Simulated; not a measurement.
Results of r²SCAN (plane waves, PAW) for rock-salt EuO.

Numerical settings: plane-wave cutoff 560 eV, 12×12×12 k mesh, Fermi–Dirac smearing 0.01 eV, spin-polarised with parallel moments, scalar-relativistic PAW data made under PBE.

A third-order Birch–Murnaghan fit to the energies gives V0 = 16.074 Å³/atom, B0 = 104 GPa, B′ = 4.7.

| V (Å³/atom) | P (GPa) |
|---|---|
| 15.117 | … |
| 15.438 | 4.62 |
| 15.760 | 2.09 |
| 16.081 | -0.01 |
| 16.403 | … |
| 16.725 | -3.76 |
| 17.046 | -5.37 |

Question: Estimate the withheld pressures from this fit; the answers are the runs' own values.

Answer: 
- 15.117, P (GPa): 7.42
- 16.403, P (GPa): -1.99

The formula P = (3/2) B0 (x^(7/3) − x^(5/3)) [1 + (3/4)(B′ − 4)(x^(2/3) − 1)] with x = V0/V meets the computed pressures within 0.06 GPa when these rounded values are put in.

Measured, for comparison: bulk modulus 118 GPa (room temperature, no zero-point or thermal correction, our sources range from 92.0 to 118; as tabulated in arXiv:1003.2039); equilibrium volume per atom 16.85 Å³/atom (10 K, zero-point motion not removed; as tabulated in Steeneken (2012), arXiv:1203.6771). Computed (rounded) less measured: bulk modulus not scored (sources differ), equilibrium volume per atom -4.6 %.

Note: the gap of the solid is closed in this run; the 4f shell is treated without U or exact exchange, so its levels and filling can be wrong; this level leaves the solid without a gap, although one is measured.

Spin–orbit coupling is not included; it can open a gap where bands touch, and shift volumes and moduli.

The computed numbers hold no vibrational or temperature effects.

Computing time: very roughly 4 core-minutes.

The program is an electronic-structure code.
